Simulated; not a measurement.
# BN+ (doublet): the correlation ladder at distance B1–N2 = 1.573 Å, cc-pVDZ

How much of the correlation energy of BN+ (doublet) does each wave-function method recover here?

Computed with an electronic-structure code, Gaussian basis. Level: cc-pVDZ, core rule «outside noble gas», up to 2 orbitals frozen.

The runs, in order: UHF; CCSD(T) on ROHF; CCSD(T) on UHF; BCCD(T) on ROHF; CISD; CCSDT(Q) on ROHF; CCSDT(Q) on UHF; CASSCF and MRCISD+Q, 3 electrons in 3 orbitals; CASSCF and NEVPT2, 3 electrons in 3 orbitals; CASSCF and MRCISD+Q, 7 electrons in 8 orbitals; CASSCF and NEVPT2, 7 electrons in 8 orbitals; Full CI; Full CI in the symmetry of the determinant.

24 further runs of the same task are left out: 20 that didn't finish, 4 set aside as unsound or not needed.

### 1 The system

The geometry derives from a PBE0/def2-TZVP stationary point (not a proven minimum). One bond is set to the value named and the two fragments are kept rigid.

2 atoms, charge 1, spin multiplicity 2.

Atoms are counted from 1 here; the program's logs count them from 0.

Bond lengths: B1–N2 1.573 Å.

Coordinates:

```xyz
2

B     0.00000    0.00000    0.00000
N     0.00000    0.00000    1.57300
```

In the tables R marks a restricted open-shell determinant and U an unrestricted one; 'pair' is the active space of 3 electrons in 3 orbitals; 'valence' is the active space of 7 electrons in 8 orbitals; energies count from the table's Hartree-Fock row.

### 2 UHF

File in.yaml:

```yaml
crystal:
  periodic: [false, false, false]
  atoms:
    - {symbol: B, position_ang: [0.000000, 0.000000, 0.000000]}
    - {symbol: N, position_ang: [0.000000, 0.000000, 1.573000]}
basis:
  gaussian: {orbitals: cc-pVDZ}
total_charge: 1
magnetization: {spin_polarized: true, initial_magnetization: 1}
hamiltonian: {xc: hf}
output: {orbitals: {seedname: orbitals}}
```

On the command line:

```
$ dft run in.yaml --threads 1 --pin off --events-out ev --progress --plain --max-ram 2393MiB
```

Log:

```text
Functional definition: HF
  name "HF"
  cite "Fock, Z. Phys. 61, 126 (1930) doi:10.1007/BF01340294"
  parent pbe
  exchange = exact_x
  correlation = 0
269 factors; integrals over basis functions are off by at most 9.0e-4 eV
mean field evaluation 1: about -2128.6292 eV, gradient 3.4e1 eV
mean field evaluation 2: about -2128.6307 eV, gradient 3.4e1 eV
mean field evaluation 4: about -2135.9416 eV, gradient 2.7e0 eV
mean field evaluation 8: about -2136.0464 eV, gradient 1.0e0 eV
mean field evaluation 16: about -2138.4312 eV, gradient 5.7e-2 eV
mean field evaluation 32: about -2139.6175 eV, gradient 9.1e-1 eV
mean field evaluation 64: about -2135.7294 eV, gradient 1.2e1 eV
mean field evaluation 96: about -2128.7915 eV, gradient 2.0e1 eV
mean field evaluation 128: about -2134.3160 eV, gradient 6.6e0 eV
mean field evaluation 160: about -2134.5940 eV, gradient 8.1e0 eV
mean field evaluation 192: about -2136.5513 eV, gradient 2.2e0 eV
mean field evaluation 224: about -2136.0807 eV, gradient 4.9e-1 eV
mean field -2139.63778565 eV, -78.6302383242 hartree, gradient 8.8e-6 eV, S^2 1.768832; 6 other end points of the search recorded, 0 dependent functions left out
reference -2139.63778565 eV, -78.6302383242 hartree; 6, 5 occupied and 22, 23 virtual orbitals, 269 factors
Total energy: -2139.63778565 eV, -78.6302383242 hartree
```

Wall time 0.42 s (1 thread of Arm Neoverse V1, shared host).

From the report: ⟨S²⟩ of the determinant 1.769 (pure doublet: 0.75). The determinant is far from a pure spin state, so its energy mixes those of several spin states (harmless only where they are near-degenerate, as at dissociation).

### 3 CCSD(T) on ROHF

File in.yaml:

```yaml
crystal:
  periodic: [false, false, false]
  atoms:
    - {symbol: B, position_ang: [0.000000, 0.000000, 0.000000]}
    - {symbol: N, position_ang: [0.000000, 0.000000, 1.573000]}
basis:
  gaussian: {orbitals: cc-pVDZ}
total_charge: 1
magnetization: {spin_polarized: false, initial_magnetization: 1}
correlation: {method: ccsd_t, electrons: outside_noble_gas}
```

The command is unchanged.

Log, shortened:

```text
Functional definition: HF
  name "HF"
  cite "Fock, Z. Phys. 61, 126 (1930) doi:10.1007/BF01340294"
  parent pbe
[...]
269 factors; integrals over basis functions are off by at most 9.0e-4 eV
[...]
mean field -2137.19528627 eV, -78.5404781272 hartree, gradient 1.4e-6 eV, S^2 0.750000; 10 other end points of the search recorded, 0 dependent functions left out
[...]
determinant -2137.19528627 eV, -78.5404781272 hartree, with singles and doubles -2142.18345828 eV, -78.7237900677 hartree
determinant -2136.25515032 eV, -78.5059287684 hartree, with singles and doubles -2142.71589459 eV, -78.7433567410 hartree
determinant -2136.25515032 eV, -78.5059287684 hartree, with singles and doubles -2142.71589532 eV, -78.7433567679 hartree
determinant -2135.96879839 eV, -78.4954055293 hartree, with singles and doubles -2142.65097563 eV, -78.7409710135 hartree
[...]
determinant -2136.25515032 eV, -78.5059287684 hartree, with singles and doubles -2142.77801415 eV, -78.7456395928 hartree
determinant -2136.25515032 eV, -78.5059287684 hartree, with singles and doubles -2142.77802975 eV, -78.7456401662 hartree
determinant -2135.96879839 eV, -78.4954055293 hartree, with singles and doubles -2142.68010191 eV, -78.7420413846 hartree
unrestricted determinant -2139.63778565 eV, -78.6302383242 hartree, S^2 1.7688
2 core orbitals not correlated: weight in the atoms' cores, before any rotation towards them, 1.000 or more for the frozen orbitals, at most 0.000 for the correlated occupied ones
reference -2135.96879839 eV, -78.4954055293 hartree; 4, 3 occupied and 22, 23 virtual orbitals, 269 factors
second order -5.58365958 eV of doubles, -0.06969237 eV of singles
cycle   1  -6.71130027 eV  change    3.3e-6 eV  update   4.4e-6
cycle   2  -6.71130265 eV  change   -2.4e-6 eV  update   3.6e-6
perturbative correction -0.52515366 eV, -0.0192990409 hartree
Total energy: -2143.20525470 eV, -78.7613403934 hartree
```

Run time: 2.5 s. Hardware: 1 thread of Arm Neoverse V1, shared host.

From the report: correlation -7.2365 eV; T1 0.094; largest double amplitude 0.23.

### 4 CCSD(T) on UHF

Edit in.yaml of step 3 so:

```diff
@@ -8,3 +8,3 @@
 total_charge: 1
-magnetization: {spin_polarized: false, initial_magnetization: 1}
+magnetization: {spin_polarized: true, initial_magnetization: 1}
 correlation: {method: ccsd_t, electrons: outside_noble_gas}
```

The command is unchanged.

Log, shortened:

```text
Functional definition: HF
  name "HF"
  cite "Fock, Z. Phys. 61, 126 (1930) doi:10.1007/BF01340294"
  parent pbe
[...]
269 factors; integrals over basis functions are off by at most 9.0e-4 eV
[...]
mean field -2139.63778565 eV, -78.6302383242 hartree, gradient 9.0e-7 eV, S^2 1.768832; 17 other end points of the search recorded, 0 dependent functions left out
determinant -2139.63778565 eV, -78.6302383242 hartree, with singles and doubles -2143.71872472 eV, -78.7802100686 hartree
determinant -2139.02862507 eV, -78.6078520858 hartree, with singles and doubles -2143.35424247 eV, -78.7668155932 hartree
determinant -2138.43192166 eV, -78.5859236399 hartree, with singles and doubles -2142.62533579 eV, -78.7400287666 hartree
determinant -2138.29299248 eV, -78.5808180866 hartree, with singles and doubles -2143.15509516 eV, -78.7594970643 hartree
[...]
determinant -2136.22169190 eV, -78.5046991942 hartree, with singles and doubles -2140.65662126 eV, -78.6676798420 hartree
determinant -2139.63778565 eV, -78.6302383242 hartree, with singles and doubles -2143.74192041 eV, -78.7810624947 hartree
determinant -2139.02862507 eV, -78.6078520858 hartree, with singles and doubles -2143.44092147 eV, -78.7700009877 hartree
2 core orbitals not correlated: weight in the atoms' cores, before any rotation towards them, 1.000 or more for the frozen orbitals, at most 0.000 for the correlated occupied ones
reference -2139.63778565 eV, -78.6302383242 hartree; 4, 3 occupied and 22, 23 virtual orbitals, 269 factors
second order -3.28526125 eV of doubles, -0.00000000 eV of singles
cycle   1  -4.10413012 eV  change    4.6e-6 eV  update   3.2e-6
perturbative correction -0.17951600 eV, -0.0065970912 hartree
WARN: the results are in doubt because among natural orbitals full CI differs from the method by +0.458 eV
Total energy: -2143.92143177 eV, -78.7876594153 hartree
In doubt: among natural orbitals full CI differs from the method by +0.458 eV
```

Run time: 2.9 s. Hardware: 1 thread of Arm Neoverse V1, shared host.

From the report: ⟨S²⟩ of the determinant 1.769 (pure doublet: 0.75); correlation -4.2836 eV; T1 0.033; largest double amplitude 0.08. The determinant is far from a pure spin state, so its energy mixes those of several spin states (harmless only where they are near-degenerate, as at dissociation). The program marks this result as in doubt; its last lines say why.

### 5 BCCD(T) on ROHF

Edit in.yaml of step 4 so:

```diff
@@ -8,3 +8,3 @@
 total_charge: 1
-magnetization: {spin_polarized: true, initial_magnetization: 1}
-correlation: {method: ccsd_t, electrons: outside_noble_gas}
+magnetization: {spin_polarized: false, initial_magnetization: 1}
+correlation: {method: bccd_t, electrons: outside_noble_gas}
```

Launched as before.

Log, shortened:

```text
Functional definition: HF
  name "HF"
  cite "Fock, Z. Phys. 61, 126 (1930) doi:10.1007/BF01340294"
  parent pbe
[...]
269 factors; integrals over basis functions are off by at most 9.0e-4 eV
[...]
mean field -2137.19528627 eV, -78.5404781272 hartree, gradient 1.4e-6 eV, S^2 0.750000; 10 other end points of the search recorded, 0 dependent functions left out
[...]
determinant -2137.19528627 eV, -78.5404781272 hartree, with singles and doubles -2142.18345828 eV, -78.7237900677 hartree
determinant -2136.25515032 eV, -78.5059287684 hartree, with singles and doubles -2142.71589459 eV, -78.7433567410 hartree
determinant -2136.25515032 eV, -78.5059287684 hartree, with singles and doubles -2142.71589532 eV, -78.7433567679 hartree
determinant -2135.96879839 eV, -78.4954055293 hartree, with singles and doubles -2142.65097563 eV, -78.7409710135 hartree
[...]
determinant -2136.25515032 eV, -78.5059287684 hartree, with singles and doubles -2142.77802975 eV, -78.7456401662 hartree
determinant -2135.96879839 eV, -78.4954055293 hartree, with singles and doubles -2142.68010191 eV, -78.7420413846 hartree
unrestricted determinant -2139.63778565 eV, -78.6302383242 hartree, S^2 1.7688
2 core orbitals not correlated: weight in the atoms' cores, before any rotation towards them, 1.000 or more for the frozen orbitals, at most 0.000 for the correlated occupied ones
reference -2135.96879839 eV, -78.4954055293 hartree; 4, 3 occupied and 22, 23 virtual orbitals, 269 factors
second order -5.58365958 eV of doubles, -0.06969237 eV of singles
cycle   1  -6.42513589 eV  change    2.9e-1 eV  update   7.3e-2
[...]
cycle  22  -6.67323738 eV  change   -2.3e-6 eV  update   2.5e-6
perturbative correction -0.45374380 eV, -0.0166747770 hartree
WARN: the results are in doubt because among natural orbitals full CI differs from the method by -0.124 eV
Total energy: -2143.09577957 eV, -78.7573172567 hartree
In doubt: among natural orbitals full CI differs from the method by -0.124 eV
```

Run time: 2.9 s. Hardware: 1 thread of Arm Neoverse V1, shared host.

From the report: correlation -7.1270 eV; largest double amplitude 0.17. Mind the lines of doubt at the end of the log.

### 6 CISD

Edit in.yaml of step 5 so:

```diff
@@ -9,2 +9,2 @@
 magnetization: {spin_polarized: false, initial_magnetization: 1}
-correlation: {method: bccd_t, electrons: outside_noble_gas}
+correlation: {active_space: {ras: {orbitals: [3, 1, 22], electrons: 7, max_holes: 2, max_particles: 2}, fixed_orbitals: true}}
```

Same command.

Log:

```text
Functional definition: HF
  name "HF"
  cite "Fock, Z. Phys. 61, 126 (1930) doi:10.1007/BF01340294"
  parent pbe
  exchange = exact_x
  correlation = 0
269 factors; integrals over basis functions are off by at most 9.0e-4 eV
mean field evaluation 1: about -2128.7388 eV, gradient 4.6e1 eV
mean field evaluation 2: about -2128.7402 eV, gradient 4.6e1 eV
mean field evaluation 4: about -2136.1166 eV, gradient 1.3e1 eV
mean field evaluation 8: about -2137.1948 eV, gradient 1.6e-1 eV
mean field evaluation 16: about -2134.6818 eV, gradient 1.5e1 eV
mean field evaluation 32: about -2137.1943 eV, gradient 2.0e-1 eV
mean field evaluation 64: about -2136.2551 eV, gradient 7.8e-3 eV
mean field evaluation 96: about -2135.5994 eV, gradient 1.6e-1 eV
mean field evaluation 128: about -2135.9685 eV, gradient 1.1e-1 eV
mean field -2137.19528627 eV, -78.5404781272 hartree, gradient 1.4e-6 eV, S^2 0.750000; 10 other end points of the search recorded, 0 dependent functions left out
reference -2137.19528627 eV, -78.5404781272 hartree; 6, 5 occupied and 22, 23 virtual orbitals, 269 factors
state -2141.92500844 eV, -78.7142922111 hartree
Total energy: -2141.92500844 eV, -78.7142922111 hartree
```

Run time: 0.91 s. Hardware: 1 thread of Arm Neoverse V1, shared host.

From the report: 3,202 determinants.

### 7 CCSDT(Q) on ROHF

Edit in.yaml of step 6 so:

```diff
@@ -9,2 +9,2 @@
 magnetization: {spin_polarized: false, initial_magnetization: 1}
-correlation: {active_space: {ras: {orbitals: [3, 1, 22], electrons: 7, max_holes: 2, max_particles: 2}, fixed_orbitals: true}}
+correlation: {method: ccsdt_q, electrons: outside_noble_gas}
```

The command is unchanged.

Log, shortened:

```text
Functional definition: HF
  name "HF"
  cite "Fock, Z. Phys. 61, 126 (1930) doi:10.1007/BF01340294"
  parent pbe
[...]
491 factors; integrals over basis functions are off by at most 2.0e-7 eV
[...]
mean field -2137.19529356 eV, -78.5404783952 hartree, gradient 1.4e-6 eV, S^2 0.750000; 10 other end points of the search recorded, 0 dependent functions left out
[...]
determinant -2137.19529356 eV, -78.5404783952 hartree, with singles and doubles -2142.18346525 eV, -78.7237903240 hartree
determinant -2136.25515591 eV, -78.5059289738 hartree, with singles and doubles -2142.71589726 eV, -78.7433568393 hartree
determinant -2136.25515591 eV, -78.5059289738 hartree, with singles and doubles -2142.71589935 eV, -78.7433569161 hartree
determinant -2135.96880899 eV, -78.4954059186 hartree, with singles and doubles -2142.65097841 eV, -78.7409711154 hartree
[...]
determinant -2136.25515591 eV, -78.5059289738 hartree, with singles and doubles -2142.77802799 eV, -78.7456401017 hartree
determinant -2136.25515591 eV, -78.5059289738 hartree, with singles and doubles -2142.77803494 eV, -78.7456403568 hartree
determinant -2135.96880899 eV, -78.4954059186 hartree, with singles and doubles -2142.68010367 eV, -78.7420414493 hartree
unrestricted determinant -2139.63779435 eV, -78.6302386439 hartree, S^2 1.7688
2 core orbitals not correlated: weight in the atoms' cores, before any rotation towards them, 1.000 or more for the frozen orbitals, at most 0.000 for the correlated occupied ones
reference -2135.96880899 eV, -78.4954059186 hartree; 4, 3 occupied and 22, 23 virtual orbitals, 491 factors
second order -5.58366643 eV of doubles, -0.06969210 eV of singles
cycle   1  -5.73001150 eV  change   -7.5e-2 eV  update   1.9e-1
[...]
cycle  33  -7.28912742 eV  change    3.0e-8 eV  update   3.0e-7
perturbative correction -0.04737438 eV, -0.0017409762 hartree
Total energy: -2143.30531078 eV, -78.7650173866 hartree
```

Wall time 8.5 s (1 thread of Arm Neoverse V1, shared host).

From the report: correlation -7.3365 eV; T1 0.086; largest double amplitude 0.28.

### 8 CCSDT(Q) on UHF

Edit in.yaml of step 7 so:

```diff
@@ -8,3 +8,3 @@
 total_charge: 1
-magnetization: {spin_polarized: false, initial_magnetization: 1}
+magnetization: {spin_polarized: true, initial_magnetization: 1}
 correlation: {method: ccsdt_q, electrons: outside_noble_gas}
```

Launched as before.

Log, shortened:

```text
Functional definition: HF
  name "HF"
  cite "Fock, Z. Phys. 61, 126 (1930) doi:10.1007/BF01340294"
  parent pbe
[...]
491 factors; integrals over basis functions are off by at most 2.0e-7 eV
[...]
mean field -2139.63779435 eV, -78.6302386439 hartree, gradient 9.0e-7 eV, S^2 1.768833; 17 other end points of the search recorded, 0 dependent functions left out
determinant -2139.63779435 eV, -78.6302386439 hartree, with singles and doubles -2143.71872831 eV, -78.7802102006 hartree
determinant -2139.02863562 eV, -78.6078524735 hartree, with singles and doubles -2143.35424884 eV, -78.7668158270 hartree
determinant -2138.43193279 eV, -78.5859240488 hartree, with singles and doubles -2142.62533844 eV, -78.7400288640 hartree
determinant -2138.29300511 eV, -78.5808185506 hartree, with singles and doubles -2143.15510114 eV, -78.7594972843 hartree
[...]
determinant -2136.22170804 eV, -78.5046997874 hartree, with singles and doubles -2140.65663531 eV, -78.6676803586 hartree
determinant -2139.63779435 eV, -78.6302386439 hartree, with singles and doubles -2143.74192523 eV, -78.7810626716 hartree
determinant -2139.02863562 eV, -78.6078524735 hartree, with singles and doubles -2143.44092703 eV, -78.7700011918 hartree
2 core orbitals not correlated: weight in the atoms' cores, before any rotation towards them, 1.000 or more for the frozen orbitals, at most 0.000 for the correlated occupied ones
reference -2139.63779435 eV, -78.6302386439 hartree; 4, 3 occupied and 22, 23 virtual orbitals, 491 factors
second order -3.28526264 eV of doubles, -0.00000000 eV of singles
cycle   1  -3.75458133 eV  change   -4.7e-1 eV  update   7.2e-2
[...]
cycle  33  -4.66953986 eV  change   -4.7e-8 eV  update   1.2e-7
perturbative correction -0.18172857 eV, -0.0066784019 hartree
WARN: the results are in doubt because among natural orbitals full CI differs from the method by +0.920 eV
Total energy: -2144.48906278 eV, -78.8085194704 hartree
In doubt: among natural orbitals full CI differs from the method by +0.920 eV
```

It took 8.5 s on 1 thread of Arm Neoverse V1, shared host.

From the report: ⟨S²⟩ of the determinant 1.769 (pure doublet: 0.75); correlation -4.8513 eV; T1 0.055; largest double amplitude 0.52. The determinant is far from a pure spin state, so its energy mixes those of several spin states (harmless only where they are near-degenerate, as at dissociation). The program marks this result as in doubt; its last lines say why.

### 9 CASSCF and MRCISD+Q, 3 electrons in 3 orbitals

File in.yaml:

```yaml
crystal:
  periodic: [false, false, false]
  atoms:
    - {symbol: B, position_ang: [0.000000, 0.000000, 0.000000]}
    - {symbol: N, position_ang: [0.000000, 0.000000, 1.573000]}
basis:
  gaussian: {orbitals: cc-pVDZ}
total_charge: 1
magnetization: {spin_polarized: false, initial_magnetization: 1}
correlation: {method: fic_mrcisd_q, electrons: outside_noble_gas, active_space: {window: {electrons: 3, orbitals: 3}}}
```

Same command.

Log, shortened:

```text
Functional definition: HF
  name "HF"
  cite "Fock, Z. Phys. 61, 126 (1930) doi:10.1007/BF01340294"
  parent pbe
[...]
269 factors; integrals over basis functions are off by at most 9.0e-4 eV
[...]
mean field -2137.19528627 eV, -78.5404781272 hartree, gradient 1.4e-6 eV, S^2 0.750000; 10 other end points of the search recorded, 0 dependent functions left out
reference -2137.19528627 eV, -78.5404781272 hartree; 6, 5 occupied and 22, 23 virtual orbitals, 269 factors
state -2139.32517244 eV, -78.6187500003 hartree
contracted CI cycle   1: correlation 0.00000000 eV, 0.0000000000 hartree, residual 1.73e1 eV
contracted CI cycle   2: correlation -3.81319082 eV, -0.1401321778 hartree, residual 2.39e0 eV
contracted CI cycle   3: correlation -3.93544884 eV, -0.1446250772 hartree, residual 1.11e0 eV
contracted CI cycle   4: correlation -3.96285245 eV, -0.1456321413 hartree, residual 5.04e-1 eV
[...]
contracted CI cycle  10: correlation -4.18049447 eV, -0.1536303380 hartree, residual 4.24e-2 eV
contracted CI cycle  11: correlation -4.18054007 eV, -0.1536320140 hartree, residual 2.18e-2 eV
contracted CI cycle  12: correlation -4.18055210 eV, -0.1536324560 hartree, residual 1.14e-2 eV
contracted CI cycle  13: correlation -4.18055544 eV, -0.1536325786 hartree, residual 5.68e-3 eV
contracted CI cycle  14: correlation -4.18055628 eV, -0.1536326098 hartree, residual 3.09e-3 eV
contracted CI cycle  15: correlation -4.18055655 eV, -0.1536326195 hartree, residual 1.80e-3 eV
contracted CI cycle  16: correlation -4.18055664 eV, -0.1536326227 hartree, residual 1.05e-3 eV
state -2137.81629117 eV, -78.5632996367 hartree; corrected -2142.44243356 eV, -78.7333072336 hartree
state -2139.32517244 eV, -78.6187500003 hartree; corrected -2143.58895848 eV, -78.7754412475 hartree
the orbitals are reached from a further start. From the first start the search ends at -2137.81628058 eV, -78.5632992473 hartree
Total energy: -2143.58895848 eV, -78.7754412475 hartree
```

It took 1.1 s on 1 thread of Arm Neoverse V1, shared host.

From the report: 3 determinants; active occupations 1.00, 1.00, 1.00.

### 10 CASSCF and NEVPT2, 3 electrons in 3 orbitals

Edit in.yaml of step 9 so:

```diff
@@ -9,2 +9,2 @@
 magnetization: {spin_polarized: false, initial_magnetization: 1}
-correlation: {method: fic_mrcisd_q, electrons: outside_noble_gas, active_space: {window: {electrons: 3, orbitals: 3}}}
+correlation: {method: sc_nevpt2, electrons: outside_noble_gas, active_space: {window: {electrons: 3, orbitals: 3}}}
```

Launched as before.

Log, shortened:

```text
Functional definition: HF
  name "HF"
  cite "Fock, Z. Phys. 61, 126 (1930) doi:10.1007/BF01340294"
  parent pbe
[...]
269 factors; integrals over basis functions are off by at most 9.0e-4 eV
[...]
mean field -2137.19528627 eV, -78.5404781272 hartree, gradient 1.4e-6 eV, S^2 0.750000; 10 other end points of the search recorded, 0 dependent functions left out
reference -2137.19528627 eV, -78.5404781272 hartree; 6, 5 occupied and 22, 23 virtual orbitals, 269 factors
state -2139.32517244 eV, -78.6187500003 hartree
state -2139.32517244 eV, -78.6187500003 hartree; corrected -2142.73367861 eV, -78.7440102919 hartree
state -2137.81629117 eV, -78.5632996367 hartree
state -2137.81629117 eV, -78.5632996367 hartree; corrected -2141.27723814 eV, -78.6904870917 hartree
state -2139.32517244 eV, -78.6187500003 hartree; corrected -2142.73367861 eV, -78.7440102919 hartree
the orbitals are reached from a further start. From the first start the search ends at -2137.81628058 eV, -78.5632992473 hartree
Total energy: -2142.73367861 eV, -78.7440102919 hartree
```

It took 0.85 s on 1 thread of Arm Neoverse V1, shared host.

From the report: 3 determinants; active occupations 1.00, 1.00, 1.00.

[end of part 1 of 2]
